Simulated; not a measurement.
# P²⁺ in [Ne] 3s2 3p1: an all-electron calculation

What are the levels of the phosphorus ion P2+, how large are its shells, and how does its energy divide?

Method: scalar-relativistic Kohn-Sham, TASK exchange with Perdew-Wang LDA correlation, spin-polarised, spherical densities, finite nucleus; open shells are filled with parallel spins first. Code: a radial shooting solver on a logarithmic mesh, Libxc functionals.

**1. Starting point**

| Item | Value |
| --- | --- |
| element | phosphorus (Z = 15) |
| charge | +2 |
| electrons | 13 |
| configuration | [Ne] 3s2 3p1 |
| nuclear rms radius | 3.1889 fm |

Outer shells as boxes (Hund's rule):

P²⁺
```
[Ne] core
3s [↑↓]
3p [↑ ][  ][  ]
```

**2. Self-consistent calculation**

Settings of this run:

```text
Z 15
configuration [Ne] 3s2 3p1
relativity scalar-relativistic
functional task,pw
spin polarised
nucleus finite rms 3.1889 fm
c 137.035999084
```

**Question.** What will this run give?

**Answer**, as computed:

| quantity | value |
| --- | --- |
| total energy | -340.86267 hartree |
| exchange-correlation share of it | 6.58 % |
| −T/E | 1.0024 |
| highest occupied level | 3p up, -25.102 eV |
| most extended occupied level | 3p up, <r> = 1.96 bohr |
| radius at density 0.001 e/bohr³ | 3.46 bohr |
| maxima of the radial density | 3 |
| ionisation energy, NIST | 30.203 (exp.) eV |

**Reading.** The radial density shows 3 maxima for 3 occupied principal shells. Relativity lifts −T/E to 1.002. The top level binds by 25.102 eV, 83 % of the NIST ionisation energy of 30.203 eV; the potential of a semilocal functional falls off too fast, so its top eigenvalue is too shallow. Open shells are spherical and high-spin; term and fine-structure splittings are not resolved.

**Sources of the measured values.**

NIST reports: ionisation energy of P²⁺ 30.2026 eV.

Run time: the run behind this took 0.41 s (wall time) on one thread (processor not recorded).
